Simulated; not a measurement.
# BPN (doublet): trial inputs and their diagnosis

1 input is run for BPN (doublet) as typed; the log has to tell whether the result can be used and what must change.

Program: an electronic-structure code, Gaussian basis. Level of theory: the settings change from run to run. These are calculated values, not measurements.

## Step 1: The system

The geometry is a PBE0/def2-TZVP stationary point (not a proven minimum) of the parent state, kept for this charge and spin.

3 atoms, charge 0, spin multiplicity 2.

Atoms are counted from 1 here; the program's logs count them from 0.

Bond lengths: N1–B2 1.334 Å, B2–P3 1.842 Å. Angles: N1–B2–P3 180.0°.

## Step 2: Try 1

Contents of in.yaml:

```yaml
crystal:
  periodic: [false, false, false]
  atoms:
    - {symbol: N, position_ang: [0.000000, 0.000000, 1.503167]}
    - {symbol: B, position_ang: [0.000000, 0.000000, 0.169267]}
    - {symbol: P, position_ang: [0.000000, 0.000000, -1.672433]}
basis:
  gaussian: {orbitals: STO-3G, fitting: {mean_field: def2-universal-jkfit}}
magnetization: {spin_polarized: false, initial_magnetization: 1}
correlation: {method: fic_nevpt4_sd, electrons: valence, active_space: {window: {electrons: 3, orbitals: 2}, states: [{multiplicity: 2, weights: [1, 1, 1]}], root: 2}}
```

Run with:

```
$ dft run in.yaml --threads 1 --pin off --events-out ev --progress --plain --max-ram 2393MiB
```

Log:

```text
Functional definition: HF
  name "HF"
  cite "Fock, Z. Phys. 61, 126 (1930) doi:10.1007/BF01340294"
  parent pbe
  exchange = exact_x
  correlation = 0
280 factors; integrals over basis functions are off by at most 8.1e-3 eV
mean field evaluation 1: about -11277.0506 eV, gradient 5.0e1 eV
mean field evaluation 2: about -11212.4839 eV, gradient 1.1e2 eV
mean field evaluation 4: about -11288.2890 eV, gradient 6.6e0 eV
mean field evaluation 8: about -11288.8524 eV, gradient 1.8e0 eV
mean field evaluation 16: about -11284.2797 eV, gradient 6.1e0 eV
mean field evaluation 32: about -11288.8814 eV, gradient 2.9e-5 eV
mean field evaluation 64: about -11287.3274 eV, gradient 7.7e-2 eV
mean field evaluation 96: about -11285.3326 eV, gradient 7.6e0 eV
mean field evaluation 128: about -11280.0951 eV, gradient 2.2e-1 eV
mean field evaluation 160: about -11288.1995 eV, gradient 6.1e0 eV
mean field -11289.17387466 eV, -414.8694878170 hartree, gradient 2.6e-6 eV, S^2 0.750000; 13 other end points of the search recorded, 0 dependent functions left out
reference -11289.17387466 eV, -414.8694878170 hartree; 14, 13 occupied and 5, 6 virtual orbitals, 280 factors
Error: 3 states are sought, and the space of determinants holds 2 states of this symmetry and spin
```

Run time: 8.5 s. Hardware: 1 thread of Intel Xeon at 2.50GHz, shared host.

**Diagnosis.** The run stopped with an error. It says: «3 states are sought, and the space of determinants holds 2 states of this symmetry and spin». Cure: ask for fewer states or enlarge the space.

## Step 3: How the runs ended

```tsv
try	level	ended	cause	time
1	NEVPT4(SD)(3,2)/STO-3G	stopped by an error	3 states are sought, and the space of determinants holds 2 states of this symmetry and spin	8.5 s
```

1 stopped by an error.
